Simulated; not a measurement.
Problem. InAs (zinc blende, F-43m) is relaxed with r²SCAN in a plane-wave PAW code. What lattice parameters of the conventional cell result?

Solution. a = 6.108 Å.

Problem. Is it a metal or does it have a gap at this level?

Solution. A gap of 0.08 eV, direct.

Measured, for comparison: gap (eV) 0.44 [E0, Γ; static lattice; as given in arXiv:2302.06325] against 0.08; a (Å) 6.047 [static lattice; 0 K; as given in Daniel Mejia-Rodriguez, S. B. Trickey, Physical review. B. (2018), arXiv:1807.09216] against 6.108. The calculation is for a static lattice.

The cell was relaxed with r²SCAN under the symmetry of its start; phonons on a q-mesh show no instability. Spin–orbit coupling is left out.

Potentials: the earlier of the program's two PAW sets. The files were generated under PBE; for other functionals the program regenerates the frozen cores, and for LDA and PBEsol the local potential too.
